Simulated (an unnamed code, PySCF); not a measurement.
System: sulfur monoxide, SO, net charge 0, triplet state. SMILES: S=O
Geometry from a B3LYP-D3(BJ)/def2-TZVP (unnamed code) optimisation:
```
O
S 1 1.4899
```
Charge 0, spin multiplicity 3.

Wanted: enthalpy of formation at 298 K, in kcal/mol. Conventions: UHF or UKS for open shells; non-relativistic; spin-orbit terms left out; 6-311+G** with 5d, 6d on Na to Ar in the unnamed code. Ab initio and DFT rows: single points at B3LYP-D3(BJ) geometries (unnamed code), with unscaled harmonic terms from B3LYP/6-31G* at its own minima, enthalpies of formation by atomisation with measured atoms.

```csv
species,coefficient,"E at B3LYP/6-311+G** (unnamed code), Eh","E at M06-2X/def2-TZVPD (PySCF), Eh","H(298 K) - E, kcal/mol"
O=S (triplet),+1,-473.40657,-473.36082,3.69
O atom,-1,-75.08988,-75.06660,-
S atom,-1,-398.13360,-398.09479,-
```

The atoms take no thermal term, since their enthalpies of formation at 0 K are used: the result is the sum of coefficient times E, plus the molecule's thermal term, plus number times (enthalpy of formation minus H(298) - H(0)) over the atoms. Measured values of the atoms (G2/97 table in ASE), kcal/mol:

```tsv
atom	number	enthalpy of formation of the gas at 0 K	H(298) - H(0) of the element's standard state
O	1	58.99	1.04
S	1	65.66	1.05
```

Measured values: G2/97 table in ASE (Curtiss et al.); they hold spin-orbit and core effects, anharmonicity.  Value to compare with, the measured value: 1.2 kcal/mol. 1 Eh = 627.5095 kcal/mol.

### Question
Compute it at each level from the table, and compare with the measured value.

### Answer

- B3LYP/6-311+G**: the sum of coefficient times E is -0.18309 Eh, or -114.89 kcal/mol; the thermal terms add 3.69; the atoms' measured terms add 122.56. Result: 11.4 kcal/mol. Its error against the measured value is 10.2 kcal/mol.
- M06-2X/def2-TZVPD: the sum of coefficient times E is -0.19943 Eh, or -125.14 kcal/mol; the thermal terms add 3.69; the atoms' measured terms add 122.56. Result: 1.1 kcal/mol. Its error against the measured value is -0.1 kcal/mol.
